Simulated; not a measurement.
According to DFT-PBEsol with PAW potentials, BeTe in the zinc blende structure (F-43m) relaxes to a = 5.604 Å. Te has 4 nearest neighbours from 2.43 Å (tetrahedral); Be has 4 nearest neighbours from 2.43 Å (tetrahedral). Against the elements it lies at -0.35 eV/atom, with no fitted shifts.

It is gapped at this level: 1.84 eV (indirect). The valence maximum lies at Γ and the conduction minimum at X (3 equivalent valleys). HSE06 on the same cell gives 2.62 eV. Gap from PBEsol with spin–orbit coupling: 1.54 eV. Electrons at the band edge weigh 0.25, 0.25, 1.4 mₑ (principal values).

An equation-of-state fit gives a bulk modulus of 60.3 GPa. The relaxed-ion elastic constants in GPa are C11 = 100, C12 = 40.4, C44 = 50.5. The elastic constants imply a Debye temperature near 332 K. Perturbation theory gives ε∞ = 7.54. Born charges are Te -1.31, Be +1.31 e.

Measured, for comparison: gap (eV) 2.80 [temperature not stated; as given in arXiv:1807.05623] against 1.84 (1.54 with spin–orbit coupling); HSE06 2.62; a (Å) 5.626 [temperature not stated; as given in Fabio Bernardini, Maria Peressi, Vincenzo Fiorentini, Physical review. B, Condensed matter (2000), arXiv:cond-mat/0007180] against 5.604; B₀ (GPa) 67.0 [room temperature; as given in arXiv:2303.01780] against 60.3. The calculation is for a static lattice.

The cell was relaxed with PBEsol under the symmetry of its start. The references are the lowest solids computed at this level, not always the standard phases. Scalar-relativistic: spin–orbit coupling is off unless named, which matters more the heavier the elements.

Potentials: the later of the program's two PAW sets.
